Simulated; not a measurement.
# AlCl₄−: shape, modes and thermochemistry

The task is to find a stationary geometry of AlCl₄−, check the end point by its vibrations and derive ideal-gas thermochemistry.

The runs use an electronic-structure code, Gaussian basis; RKS PBE0-D4/def2-TZVPD.

Plan: relaxation at PBE0-D4/def2-TZVPD; harmonic vibrations at the same level.

1 further run of the same task is left out (set aside as unsound or not needed).

### Step 1. Where the work starts

SMILES `[Cl][Al-]([Cl])([Cl])[Cl]`, 5 atoms, charge -1, spin multiplicity 1.

Atoms are counted from 1 here; the program's logs count them from 0.

Bond lengths: Cl1–Al2 2.113 Å, Al2–Cl3 2.113 Å, Al2–Cl4 2.113 Å, Al2–Cl5 2.113 Å. Angles: Cl1–Al2–Cl3 109.5°, Cl1–Al2–Cl4 109.4°, Cl1–Al2–Cl5 109.6°, Cl3–Al2–Cl4 109.4°, Cl3–Al2–Cl5 109.5°, Cl4–Al2–Cl5 109.5°.

As a file:

```xyz
5
charge -1, multiplicity 1
Cl   -0.9756   -0.0954    1.8718
Al    0.0009    0.0010    0.0001
Cl    1.6424   -1.3299   -0.0069
Cl   -1.3545   -0.5467   -1.5260
Cl    0.6868    1.9709   -0.3390
```

The start is a GFN2-xTB geometry.

### Step 2. Geometry optimisation, PBE0-D4/def2-TZVPD

in.yaml

```yaml
crystal:
  periodic: [false, false, false]
  atoms:
    - {symbol: Cl, position_ang: [-0.975640, -0.095360, 1.871820]}
    - {symbol: Al, position_ang: [0.000890, 0.001020, 0.000150]}
    - {symbol: Cl, position_ang: [1.642430, -1.329910, -0.006930]}
    - {symbol: Cl, position_ang: [-1.354520, -0.546680, -1.526020]}
    - {symbol: Cl, position_ang: [0.686830, 1.970930, -0.339020]}
basis:
  gaussian: {orbitals: def2-TZVPD}
total_charge: -1
hamiltonian: {xc: pbe0, dispersion: d4}
relax: {f_tol: 0.005, max_steps: 150}
```

After this run come: Vibrations by finite differences.

Before running them: what should the planned runs give, taken together? Wanted: point group; shift from the start; total energy; dispersion term; lowest, highest wavenumber; zero-point energy.

As calculated:

```
                  quantity            value
               point group               Td
                     steps                4
shift from the start (rms)          0.038 Å
              total energy   -56680.9169 eV
           dispersion term         -208 meV
lowest, highest wavenumber    109, 495 cm⁻¹
         zero-point energy      15.3 kJ/mol
       entropy at 298.15 K  347.9 J/(mol K)
```

In words: The atoms moved 0.04 Å (rms) from the start; the bond that changed most is Cl1–Al2, from 2.113 to 2.155 Å. No mode is imaginary: a true minimum at this level. The stiffest mode, 495 cm⁻¹, is an Al–Cl stretch, and 5 modes under 200 cm⁻¹ make the vibrational entropy uncertain. The largest Mulliken charge, +0.45 e, sits on Al2.

**Sources of the measured values.**

Tetrachloroaluminate anion, $\mathrm{AlCl_4^-}$: measured distances and spectra

The structural data describe the anion intercalated in pyrolytic graphite electrodes, not the free ion. Fits to EXAFS at the Al and Cl K-edges give an Al–Cl bond length of $2.10$ Å at intermediate stages of charge, $2.09$ Å at full charge in the first cycle and $2.08$ Å at full charge in the fifth [1]. The corresponding Cl–Cl distances are $3.47$, $3.46$ and $3.44$ Å [1].

The contraction is no larger than the usual accuracy of EXAFS distances, a few hundredths of an ångström, and is weak evidence of a real change in the anion. The bonds are also somewhat short against those usual in crystalline tetrachloroaluminates. The Cl–Cl distances exceed those of a regular tetrahedron with the same bonds by about $0.04$ Å. Bending the angles at fixed bond length cannot raise their average, so the mismatch points to the accuracy of the fit. The distances are thus only a rough check on a calculation for the isolated anion, which may well give longer bonds.

In the same electrodes, XANES places the Al $1s \rightarrow 3p\,(t_2)$ peak at $1565.15$ eV and the Cl $1s \rightarrow 4p$ peak at $2825.73$ eV [1]. These absolute energies depend on the monochromator calibration, and serve better to identify transitions than to test a computed core-level energy.

Raman peaks at $127$ and $180\ \mathrm{cm^{-1}}$, from the chloride residue of a zincothermic reduction, are assigned to $\mathrm{AlCl_4^-}$ in the form of $\mathrm{ZnAl_2Cl_8}$ and $\mathrm{Al_2Cl_6}$ [2]. They lie near the free ion's bending modes, but are doubtful as its frequencies, since chlorine bridges to other metal atoms in such species.

Sources

[1] "The Behavior of the Intercalant AlCl_4 Anion during the Formation of Graphite Intercalation Compound: An X-ray Absorption Fine Structure Study" (2024, arXiv:2402.12873)
[2] "Metal‐Mediated Chlorine Transfer for Molten Salt‐Driven Thermodynamic Change on Silicon Production" (2024, doi:10.1002/advs.202412239)

From “Vibrational Spectroscopic Identification of the [AlCl2]+ Cation in Ether-Containing Liquid Electrolytes”, 2024, pmc:11597026, for a solution of AlCl4- at 298 K: vibrational band 349 cm⁻¹; vibrational band 492 cm⁻¹.

Time and hardware: 3 timed runs behind this (inputs of 5 atoms) took 9.5 s to 2.5 min of wall time each, on 2 threads (processor not recorded). For example: PBE0-D4/def2-TZVPD relaxation, 49 s; PBE0-D4/def2-TZVPD vibrational analysis, 2.5 min. This isn't a like-for-like benchmark. The program was a development build.
